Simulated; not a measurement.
# C2H5N: geometry and frequencies at several levels

Aim: geometry and frequencies at several levels, for C2H5N, with the cost of each level.

Computed with an electronic-structure code (the levels named in each step, unless a step's input says otherwise).

## Step 1: The structure to begin with

Bond lengths: C1–C2 1.496 Å, C2–N3 1.252 Å, C1–H4 1.090 Å, C1–H5 1.089 Å, C1–H6 1.089 Å, C2–H7 1.088 Å, N3–H8 1.021 Å. Angles: C1–C2–N3 128.5°, C1–C2–H7 115.4°, N3–C2–H7 116.0°, C2–C1–H4 109.6°, C2–C1–H5 109.6°, C2–C1–H6 111.4°, H4–C1–H5 107.7°, H4–C1–H6 109.3°, H5–C1–H6 109.3°, C2–N3–H8 114.8°.

Structure file:

```xyz
8

C    -1.2017   -0.3884    0.0833
C     0.0544    0.4241    0.0923
N     1.2231    0.0558   -0.1651
H    -1.6609   -0.3628    1.0711
H    -1.9101    0.0429   -0.6223
H    -1.0029   -1.4227   -0.1937
H    -0.0686    1.4715    0.3582
H     1.3177   -0.9304   -0.4107
```

## Step 2: A rough first relaxation, PBE-D4/def2-SVP

File input.yaml:

```yaml
crystal:
  periodic: [false, false, false]
  atoms:
    - { symbol: C, position_ang: [-1.20173, -0.3884, 0.08327] }
    - { symbol: C, position_ang: [0.05438, 0.42408, 0.09232] }
    - { symbol: "N", position_ang: [1.22311, 0.05585, -0.16509] }
    - { symbol: H, position_ang: [-1.66091, -0.36281, 1.07105] }
    - { symbol: H, position_ang: [-1.91007, 0.0429, -0.62226] }
    - { symbol: H, position_ang: [-1.00294, -1.42274, -0.19368] }
    - { symbol: H, position_ang: [-0.06858, 1.47155, 0.35821] }
    - { symbol: H, position_ang: [1.31774, -0.93041, -0.41069] }
basis:
  gaussian: { orbitals: def2-SVP }
hamiltonian:
  xc: pbe
  dispersion: d4
relax:
  f_tol: 0.03
  max_steps: 200
```

Command:

```
> dft run input.yaml --threads 2 --pin off --max-ram 5120MiB --backend cpu --events-out ev --progress --plain --runs-dir out
```

Further steps of the session: Relaxation, HF/STO-3G; Frequencies, HF/STO-3G; Relaxation, HF/6-31G*; Frequencies, HF/6-31G*; Relaxation, LDA/def2-SVP; Frequencies, LDA/def2-SVP; Relaxation, PBE-D4/def2-SVP; Frequencies, PBE-D4/def2-SVP.

**Question.** What will these runs give? Wanted: C1–C2 at PBE-D4/def2-SVP; C2–N3 at PBE-D4/def2-SVP; frequencies at PBE-D4/def2-SVP.

**Answer**, as computed:

| quantity | value |
| --- | --- |
| C1–C2 at PBE-D4/def2-SVP | 1.505 Å |
| C2–N3 at PBE-D4/def2-SVP | 1.279 Å |
| frequencies at PBE-D4/def2-SVP | 177 to 3297 cm⁻¹ |

**Reading.** The C–C distance spreads over 0.040 Å, from LDA/def2-SVP (shortest) to HF/STO-3G. Against the measured dipole moment of C2H5N, 1.9 D (NIST CCCBDB Release 22 (SRD 101), experimental dipoles), the calculated 2.35 D is off by +23.6 %. That is PBE-D4/def2-SVP. No mode is imaginary, so the geometry is a minimum.

**Sources of the measured values.**

NIST CCCBDB Release 22 (SRD 101), experimental dipoles reports, for the gas of C2H5N: dipole moment 1.9 D.

Run times: 9 timed runs behind this (inputs of 8 atoms) took 2.5 to 35 s of wall time each (median 7.4 s), on 2 threads of Arm Neoverse N1. For example: PBE-D4/def2-SVP relaxation, 5.7 s; LDA/def2-SVP relaxation, 5.7 s; LDA/def2-SVP vibrational analysis, 26 s; PBE-D4/def2-SVP vibrational analysis, 35 s. This isn't a like-for-like benchmark. The hosts were shared, and the program was a development build.
